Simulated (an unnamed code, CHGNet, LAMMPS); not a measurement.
Rock-salt SrO, elastic constant C12

Reference value: 49.1 GPa (measured, temperature not stated, not corrected to a static lattice; as tabulated in Oses et al. (2018), arXiv:1811.08464).

```
level (code)                                 value (GPa)  cell (Å³/atom)
-------------------------------------------  -----------  --------------
ionic model pedone2006 (rigid ions, LAMMPS)         28.4           17.03
CHGNet 0.3.0                                        43.2           17.62
LDA (unnamed code)                                        52.2           16.23
PBE (unnamed code)                                         [?]           17.52
r²SCAN (unnamed code)                                     48.8           17.17
r²SCAN0 (unnamed code)                                    52.1           16.94
Hartree–Fock (unnamed code)                                [?]           17.80
```

Some entries are withheld; supply them.


- PBE (unnamed code), value (GPa): 46.9
- Hartree–Fock (unnamed code), value (GPa): 53.8

Differences against the reference: ionic model pedone2006 -42 %, CHGNet 0.3.0 -12.0 %, LDA +6.3 %, PBE -4.5 %, r²SCAN -0.6 %, r²SCAN0 +6.1 %, Hartree–Fock +9.6 %.

Leaving aside ionic model pedone2006 (such potentials are often fitted to it): The reference's temperature isn't stated, so close values are not ranked against it.

The reference isn't brought to a static lattice, while the calculations are for one, so the differences are not the levels' errors alone.  Each level is taken at its own relaxed cell. Cutoffs differ between the levels. The unnamed code's density-functional and Hartree–Fock values are scalar-relativistic unless marked +SOC, with PAW data made under PBE.

Empirical potentials (ionic model pedone2006) are fitted to chosen data: where that held the value shown, agreement is built in, and what lay outside the fit can be far off. Machine-learned potentials (CHGNet 0.3.0) are trained on DFT data: a solid inside that data is no test of them.

Differences are worked out from the printed values.
